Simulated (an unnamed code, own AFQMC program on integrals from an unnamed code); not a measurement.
# B₂H (doublet): AFQMC on the coupled-cluster ladder at angle B2–B1–H3 = 155.2°, 6-31G

Aim: compute B₂H (doublet) with auxiliary-field quantum Monte Carlo on the same integrals as coupled cluster, and set the energies side by side.

Method: 6-31G, frozen cores; program: unnamed code, Gaussian basis, and an in-house AFQMC program on its integrals; all values are calculated.

Plan: Full CI; PBE (unrestricted); r2SCAN (unrestricted); CCSD(T) on UHF; PBE0 (unrestricted); B3LYP (unrestricted); Full CI; Full CI (quartet); wB97M-V (unrestricted); B2PLYP (unrestricted); CCSDT(Q) on UHF; CCSDTQ on UHF; Phaseless AFQMC, CISD trial on UHF; Free-projection AFQMC, single-determinant trial on UHF; CCSD(T) on ROHF; Full CI in the symmetry of the determinant; Full CI; CCSDT(Q) on ROHF; CCSDTQ on ROHF; Phaseless AFQMC, CISD trial on ROHF; Phaseless AFQMC, CISD trial on ROHF; Free-projection AFQMC, single-determinant trial on ROHF.

9 further runs of the same task are left out: 9 that didn't finish.

## Step 1: The system

The geometry derives from a PBE0/def2-TZVP stationary point (not a proven minimum). One angle is set to the value named; bond lengths are kept.

3 atoms, charge 0, spin multiplicity 2.

Atoms are counted from 1 here; the program's logs count them from 0.

Bond lengths: B1–B2 1.523 Å, B1–H3 1.177 Å. Angles: B2–B1–H3 155.2°.

## Step 2: Full CI

File in.yaml:

```yaml
crystal:
  periodic: [false, false, false]
  atoms:
    - {symbol: B, position_ang: [-0.167470, 0.000000, 0.659255]}
    - {symbol: B, position_ang: [0.159510, 0.000000, -0.827935]}
    - {symbol: H, position_ang: [0.085369, 0.000000, 1.809232]}
basis:
  gaussian: {orbitals: 6-31G}
magnetization: {spin_polarized: false, initial_magnetization: 1}
correlation: {method: fci, electrons: outside_noble_gas}
```

Run with:

```bash
> dft run in.yaml --threads 1 --pin off --events-out ev --progress --plain --max-ram 16896MiB --backend cuda --devices 0, --max-vram 18GiB
```

The log of the run, shortened:

```text
Functional definition: HF
  name "HF"
  cite "Fock, Z. Phys. 61, 126 (1930) doi:10.1007/BF01340294"
  parent pbe
[...]
440 factors; integrals over basis functions are off by at most 1.5e-7 eV
[...]
mean field -1352.47994432 eV, -49.7027212100 hartree, gradient 8.4e-6 eV, S^2 0.750000; 16 other end points of the search recorded, 0 dependent functions left out
determinant -1352.47994432 eV, -49.7027212100 hartree, with singles and doubles -1355.43916075 eV, -49.8114704079 hartree
determinant -1352.39636785 eV, -49.6996498315 hartree, with singles and doubles -1355.31235610 eV, -49.8068104228 hartree
[...]
determinant -1352.47994432 eV, -49.7027212100 hartree, with singles and doubles -1355.44850456 eV, -49.8118137866 hartree
determinant -1352.39636785 eV, -49.6996498315 hartree, with singles and doubles -1355.32036135 eV, -49.8071046104 hartree
determinant -1352.10645426 eV, -49.6889957033 hartree, with singles and doubles -1355.31859264 eV, -49.8070396115 hartree
unrestricted determinant -1353.54766435 eV, -49.7419591973 hartree, S^2 1.7433
2 core orbitals not correlated: weight in the atoms' cores, before any rotation towards them, 1.000 or more for the frozen orbitals, at most 0.000 for the correlated occupied ones
reference -1352.47994432 eV, -49.7027212100 hartree; 4, 3 occupied and 14, 15 virtual orbitals, 440 factors
state -1355.69509269 eV, -49.8208757333 hartree
Total energy: -1355.69509269 eV, -49.8208757333 hartree
```

Wall time 5.5 s (1 × NVIDIA H100 80GB HBM3 with 1 thread of AMD EPYC 7R13 (Zen 3), shared host); peak host memory 1.4 GiB.

From the report: 1,247,040 determinants, symmetry A''.

## Step 3: PBE (unrestricted)

in.yaml: that of step 2 with these lines changed.

```diff
@@ -8,3 +8,4 @@
   gaussian: {orbitals: 6-31G}
-magnetization: {spin_polarized: false, initial_magnetization: 1}
-correlation: {method: fci, electrons: outside_noble_gas}
+magnetization: {spin_polarized: true, initial_magnetization: 1}
+hamiltonian: {xc: {name: PBE}}
+output: {orbitals: {seedname: orbitals}}
```

Run with:

```bash
> dft run in.yaml --threads 1 --pin off --events-out ev --progress --plain --max-ram 5632MiB --backend cpu
```

The log of the run, shortened:

```text
Functional definition: PBE
  name "PBE"
  cite "Perdew, Burke & Ernzerhof, Phys. Rev. Lett. 77, 3865 (1996) doi:10.1103/PhysRevLett.77.3865"
  parent pbe
[...]
284 factors; integrals over basis functions are off by at most 2.4e-4 eV
[...]
mean field -1359.75199049 eV, -49.9699639777 hartree, gradient 7.4e-6 eV, S^2 1.707761; 17 other end points of the search recorded, 0 dependent functions left out
reference -1359.75201706 eV, -49.9699649541 hartree; 6, 5 occupied and 14, 15 virtual orbitals, 284 factors
Total energy: -1359.75201706 eV, -49.9699649541 hartree
```

It took 2.3 s on 1 thread of AMD EPYC 7R13 (Zen 3), shared host; peak memory 1.4 GiB.

From the report: ⟨S²⟩ of the determinant 1.708 (pure doublet: 0.75). The determinant is far from a pure spin state, so its energy mixes those of several spin states (harmless only where they are near-degenerate, as at dissociation).

## Step 4: r2SCAN (unrestricted)

in.yaml: that of step 3 with these lines changed.

```diff
@@ -9,3 +9,2 @@
 magnetization: {spin_polarized: true, initial_magnetization: 1}
-hamiltonian: {xc: {name: PBE}}
-output: {orbitals: {seedname: orbitals}}
+hamiltonian: {xc: {name: r2SCAN}}
```

Same command.

The log of the run, shortened:

```text
Functional definition: r2SCAN
  name "r2SCAN"
  cite "Furness, Kaplan, Ning, Perdew & Sun, J. Phys. Chem. Lett. 11, 8208 (2020) doi:10.1021/acs.jpclett.0c02405"
  cite "Furness, Kaplan, Ning, Perdew & Sun, J. Phys. Chem. Lett. 11, 9248 (2020) doi:10.1021/acs.jpclett.0c03077"
  parent r2scan
[...]
284 factors; integrals over basis functions are off by at most 2.4e-4 eV
[...]
mean field -1361.32727978 eV, -50.0278547911 hartree, gradient 4.9e-6 eV, S^2 1.723232; 13 other end points of the search recorded, 0 dependent functions left out
reference -1361.32728652 eV, -50.0278550387 hartree; 6, 5 occupied and 14, 15 virtual orbitals, 284 factors
Total energy: -1361.32728652 eV, -50.0278550387 hartree
```

Wall time 3.3 s (1 thread of AMD EPYC 7R13 (Zen 3), shared host); peak memory 1.4 GiB.

From the report: ⟨S²⟩ of the determinant 1.723 (pure doublet: 0.75). The determinant is far from a pure spin state, so its energy mixes those of several spin states (harmless only where they are near-degenerate, as at dissociation).

## Step 5: CCSD(T) on UHF

in.yaml: that of step 4 with these lines changed.

```diff
@@ -9,2 +9,2 @@
 magnetization: {spin_polarized: true, initial_magnetization: 1}
-hamiltonian: {xc: {name: r2SCAN}}
+correlation: {method: ccsd_t, electrons: outside_noble_gas, hamiltonian_folder: ham}
```

Run with:

```bash
> dft run in.yaml --threads 1 --pin off --events-out ev --progress --plain --max-ram 16896MiB --backend cuda --devices 0, --max-vram 18GiB
```

The log of the run, shortened:

```text
Functional definition: HF
  name "HF"
  cite "Fock, Z. Phys. 61, 126 (1930) doi:10.1007/BF01340294"
  parent pbe
[...]
284 factors; integrals over basis functions are off by at most 2.4e-4 eV
[...]
mean field -1353.54764407 eV, -49.7419584520 hartree, gradient 2.9e-6 eV, S^2 1.743278; 26 other end points of the search recorded, 0 dependent functions left out
determinant -1353.54764407 eV, -49.7419584520 hartree, with singles and doubles -1356.05391053 eV, -49.8340620455 hartree
[...]
reference -1353.54764407 eV, -49.7419584520 hartree; 4, 3 occupied and 14, 15 virtual orbitals, 284 factors
second order -1.69211405 eV of doubles, -0.00000000 eV of singles
cycle   1  -2.65608652 eV  change    2.7e-7 eV  update   3.3e-6
cycle   2  -2.65608429 eV  change    2.2e-6 eV  update   2.6e-6
perturbative correction -0.28964328 eV, -0.0106441942 hartree
WARN: the results are in doubt because among natural orbitals full CI differs from the method by +1.007 eV
Total energy: -1356.49337164 eV, -49.8502119435 hartree
In doubt: among natural orbitals full CI differs from the method by +1.007 eV
```

Wall time 6.5 s (1 × NVIDIA H100 80GB HBM3 with 1 thread of AMD EPYC 7R13 (Zen 3), shared host); peak host memory 1.4 GiB.

From the report: ⟨S²⟩ of the determinant 1.743 (pure doublet: 0.75); correlation -2.9457 eV; T1 0.052; largest double amplitude 0.41. The determinant is far from a pure spin state, so its energy mixes those of several spin states (harmless only where they are near-degenerate, as at dissociation). The program marks this result as in doubt; its last lines say why.

This run also writes the integrals to the folder ham.

## Step 6: PBE0 (unrestricted)

in.yaml: that of step 5 with these lines changed.

```diff
@@ -9,2 +9,3 @@
 magnetization: {spin_polarized: true, initial_magnetization: 1}
-correlation: {method: ccsd_t, electrons: outside_noble_gas, hamiltonian_folder: ham}
+hamiltonian: {xc: {name: PBE0}}
+output: {orbitals: {seedname: orbitals}}
```

Run with:

```bash
> dft run in.yaml --threads 1 --pin off --events-out ev --progress --plain --max-ram 5632MiB --backend cpu
```

The log of the run, shortened:

```text
Functional definition: PBE0
  name "PBE0"
  cite "Adamo & Barone, J. Chem. Phys. 110, 6158 (1999) doi:10.1063/1.478522"
  cite "Perdew, Burke & Ernzerhof, Phys. Rev. Lett. 77, 3865 (1996) doi:10.1103/PhysRevLett.77.3865"
  parent pbe
[...]
284 factors; integrals over basis functions are off by at most 2.4e-4 eV
[...]
mean field -1360.09139935 eV, -49.9824370232 hartree, gradient 6.3e-6 eV, S^2 1.717809; 10 other end points of the search recorded, 0 dependent functions left out
reference -1360.09141915 eV, -49.9824377507 hartree; 6, 5 occupied and 14, 15 virtual orbitals, 284 factors
Total energy: -1360.09141915 eV, -49.9824377507 hartree
```

Wall time 1.5 s (1 thread of AMD EPYC 7R13 (Zen 3), shared host); peak memory 1.4 GiB.

From the report: ⟨S²⟩ of the determinant 1.718 (pure doublet: 0.75). The determinant is far from a pure spin state, so its energy mixes those of several spin states (harmless only where they are near-degenerate, as at dissociation).

## Step 7: B3LYP (unrestricted)

in.yaml: that of step 6 with these lines changed.

```diff
@@ -9,3 +9,2 @@
 magnetization: {spin_polarized: true, initial_magnetization: 1}
-hamiltonian: {xc: {name: PBE0}}
-output: {orbitals: {seedname: orbitals}}
+hamiltonian: {xc: {name: B3LYP}}
```

The command is unchanged.

The log of the run, shortened:

```text
Functional definition: B3LYP
  name "B3LYP"
  cite "Stephens, Devlin, Chabalowski & Frisch, J. Phys. Chem. 98, 11623 (1994) doi:10.1021/j100096a001"
  cite "Becke, Phys. Rev. A 38, 3098 (1988) doi:10.1103/PhysRevA.38.3098"
  cite "Lee, Yang & Parr, Phys. Rev. B 37, 785 (1988) doi:10.1103/PhysRevB.37.785"
  cite "Vosko, Wilk & Nusair, Can. J. Phys. 58, 1200 (1980) doi:10.1139/p80-159"
[...]
284 factors; integrals over basis functions are off by at most 2.4e-4 eV
[...]
mean field -1362.34971626 eV, -50.0654286386 hartree, gradient 9.2e-6 eV, S^2 1.705646; 12 other end points of the search recorded, 0 dependent functions left out
reference -1362.34990131 eV, -50.0654354394 hartree; 6, 5 occupied and 14, 15 virtual orbitals, 284 factors
Total energy: -1362.34990131 eV, -50.0654354394 hartree
```

Wall time 1.6 s (1 thread of AMD EPYC 7R13 (Zen 3), shared host); peak memory 1.4 GiB.

From the report: ⟨S²⟩ of the determinant 1.706 (pure doublet: 0.75). The determinant is far from a pure spin state, so its energy mixes those of several spin states (harmless only where they are near-degenerate, as at dissociation).

## Step 8: Full CI

File in.yaml:

```yaml
hamiltonian:
  integrals:
    folder: ../ham
correlation: {method: fci}
```

Run with:

```bash
> dft run in.yaml --threads 1 --pin off --events-out ev --progress --plain --max-ram 16896MiB --backend cuda --devices 0, --max-vram 18GiB
```

The log of the run:

```text
Functional definition: HF
  name "HF"
  cite "Fock, Z. Phys. 61, 126 (1930) doi:10.1007/BF01340294"
  parent pbe
  exchange = exact_x
  correlation = 0
reference -1353.54764407 eV, -49.7419584520 hartree; 4, 3 occupied and 14, 15 virtual orbitals, 284 factors
state -1356.80010916 eV, -49.8614843393 hartree
Total energy: -1356.80010916 eV, -49.8614843393 hartree
```

Run time: 2.5 s. Hardware: 1 × NVIDIA H100 80GB HBM3 with 1 thread of AMD EPYC 7R13 (Zen 3), shared host; peak host memory 1.4 GiB.

From the report: 1,247,040 determinants.

## Step 9: Full CI (quartet)

File in.yaml:

```yaml
crystal:
  periodic: [false, false, false]
  atoms:
    - {symbol: B, position_ang: [-0.167470, 0.000000, 0.659255]}
    - {symbol: B, position_ang: [0.159510, 0.000000, -0.827935]}
    - {symbol: H, position_ang: [0.085369, 0.000000, 1.809232]}
basis:
  gaussian: {orbitals: 6-31G}
magnetization: {spin_polarized: false, initial_magnetization: 3}
correlation: {method: fci, electrons: outside_noble_gas}
```

The command is unchanged.

The log of the run, shortened:

```text
Functional definition: HF
  name "HF"
  cite "Fock, Z. Phys. 61, 126 (1930) doi:10.1007/BF01340294"
  parent pbe
[...]
442 factors; integrals over basis functions are off by at most 1.5e-7 eV
[...]
mean field -1354.34534572 eV, -49.7712734471 hartree, gradient 1.4e-6 eV, S^2 3.750000; 0 other end points of the search recorded, 0 dependent functions left out
[...]
2 core orbitals not correlated: weight in the atoms' cores, before any rotation towards them, 1.000 or more for the frozen orbitals, at most 0.000 for the correlated occupied ones
reference -1354.34534572 eV, -49.7712734471 hartree; 5, 2 occupied and 13, 16 virtual orbitals, 442 factors
state -1356.80064203 eV, -49.8615039219 hartree
Total energy: -1356.80064203 eV, -49.8615039219 hartree
```

Run time: 2.2 s. Hardware: 1 × NVIDIA H100 80GB HBM3 with 1 thread of AMD EPYC 7R13 (Zen 3), shared host; peak host memory 1.4 GiB.

From the report: 658,896 determinants, symmetry A''.

## Step 10: wB97M-V (unrestricted)

in.yaml: that of step 9 with these lines changed.

```diff
@@ -8,3 +8,4 @@
   gaussian: {orbitals: 6-31G}
-magnetization: {spin_polarized: false, initial_magnetization: 3}
-correlation: {method: fci, electrons: outside_noble_gas}
+magnetization: {spin_polarized: true, initial_magnetization: 1}
+hamiltonian: {xc: {name: wB97M-V}}
+output: {orbitals: {seedname: orbitals}}
```

Run with:

```bash
> dft run in.yaml --threads 1 --pin off --events-out ev --progress --plain --max-ram 5632MiB --backend cpu
```

The log of the run, shortened:

```text
Functional definition: wB97M-V
  name "wB97M-V"
  cite "Mardirossian & Head-Gordon, J. Chem. Phys. 144, 214110 (2016) doi:10.1063/1.4952647"
  cite "Becke, J. Chem. Phys. 107, 8554 (1997) doi:10.1063/1.475007"
  cite "Vydrov & Van Voorhis, J. Chem. Phys. 133, 244103 (2010) doi:10.1063/1.3521275"
  # Of w^i u^j: cxij and so on, Table III.
[...]
  gx(w, u) = 1 - cx + cx01*u + cx10*w
[...]
284 factors; integrals over basis functions are off by at most 2.4e-4 eV
91 factors; integrals over basis functions are off by at most 6.8e-6 eV
[...]
mean field -1361.04216787 eV, -50.0173771216 hartree, gradient 6.4e-6 eV, S^2 1.687745; 6 other end points of the search recorded, 0 dependent functions left out
reference -1361.04219238 eV, -50.0173780225 hartree; 6, 5 occupied and 14, 15 virtual orbitals, 284 factors
Total energy: -1361.04219238 eV, -50.0173780225 hartree
```

Run time: 3.7 s. Hardware: 1 thread of AMD EPYC 7R13 (Zen 3), shared host; peak memory 1.4 GiB.

From the report: ⟨S²⟩ of the determinant 1.688 (pure doublet: 0.75). The determinant is far from a pure spin state, so its energy mixes those of several spin states (harmless only where they are near-degenerate, as at dissociation).

## Step 11: B2PLYP (unrestricted)

in.yaml: that of step 10 with these lines changed.

```diff
@@ -9,3 +9,3 @@
 magnetization: {spin_polarized: true, initial_magnetization: 1}
-hamiltonian: {xc: {name: wB97M-V}}
-output: {orbitals: {seedname: orbitals}}
+hamiltonian: {xc: {name: B2PLYP}}
+correlation: {electrons: outside_noble_gas}
```

Same command.

The log of the run, shortened:

```text
Functional definition: B2PLYP
  name "B2PLYP"
  cite "Grimme, J. Chem. Phys. 124, 034108 (2006) doi:10.1063/1.2148954"
  cite "Becke, Phys. Rev. A 38, 3098 (1988) doi:10.1103/PhysRevA.38.3098"
  cite "Lee, Yang & Parr, Phys. Rev. B 37, 785 (1988) doi:10.1103/PhysRevB.37.785"
[...]
284 factors; integrals over basis functions are off by at most 2.4e-4 eV
[...]
mean field -1359.28813312 eV, -49.9529175336 hartree, gradient 1.9e-6 eV, S^2 1.724386; 13 other end points of the search recorded, 0 dependent functions left out
2 core orbitals not correlated: weight in the atoms' cores, before any rotation towards them, 1.000 or more for the frozen orbitals, at most 0.000 for the correlated occupied ones
reference -1359.28824886 eV, -49.9529217869 hartree; 4, 3 occupied and 14, 15 virtual orbitals, 284 factors
second order -2.40932705 eV of doubles, -0.00000000 eV of singles
Total energy: -1359.93876716 eV, -49.9768278936 hartree
```

It took 1.8 s on 1 thread of AMD EPYC 7R13 (Zen 3), shared host; peak memory 1.4 GiB.

From the report: ⟨S²⟩ of the determinant 1.724 (pure doublet: 0.75). The determinant is far from a pure spin state, so its energy mixes those of several spin states (harmless only where they are near-degenerate, as at dissociation).

## Step 12: CCSDT(Q) on UHF

in.yaml: that of step 11 with these lines changed.

```diff
@@ -9,3 +9,2 @@
 magnetization: {spin_polarized: true, initial_magnetization: 1}
-hamiltonian: {xc: {name: B2PLYP}}
-correlation: {electrons: outside_noble_gas}
+correlation: {method: ccsdt_q, electrons: outside_noble_gas}
```

Run with:

```bash
> dft run in.yaml --threads 1 --pin off --events-out ev --progress --plain --max-ram 16896MiB --backend cuda --devices 0, --max-vram 18GiB
```

The log of the run, shortened:

```text
Functional definition: HF
  name "HF"
  cite "Fock, Z. Phys. 61, 126 (1930) doi:10.1007/BF01340294"
  parent pbe
[...]
440 factors; integrals over basis functions are off by at most 1.5e-7 eV
[...]
mean field -1353.54766435 eV, -49.7419591974 hartree, gradient 2.9e-6 eV, S^2 1.743278; 26 other end points of the search recorded, 0 dependent functions left out
determinant -1353.54766435 eV, -49.7419591974 hartree, with singles and doubles -1356.05393928 eV, -49.8340631023 hartree
[...]
second order -1.69213307 eV of doubles, -0.00000000 eV of singles
cycle   1  -2.08313792 eV  change   -3.9e-1 eV  update   7.0e-2
[...]
perturbative correction -0.02207238 eV, -0.0008111450 hartree
the amplitudes ended above the screening CCSD energy; trying again from the screening CCSD amplitudes
[...]
cycle  13  -3.22382659 eV  change   -1.9e-7 eV  update   5.8e-8
WARN: the amplitudes ended 0.533 eV above the screening CCSD of this reference; a lower solution may exist
Total energy: -1355.69282461 eV, -49.8207923828 hartree
```

Wall time 9.5 s (1 × NVIDIA H100 80GB HBM3 with 1 thread of AMD EPYC 7R13 (Zen 3), shared host); peak host memory 1.4 GiB.

From the report: ⟨S²⟩ of the determinant 1.743 (pure doublet: 0.75); correlation -2.1452 eV; T1 0.085; largest double amplitude 0.45. The determinant is far from a pure spin state, so its energy mixes those of several spin states (harmless only where they are near-degenerate, as at dissociation). The report marks this result as in doubt.

[end of part 1 of 3]
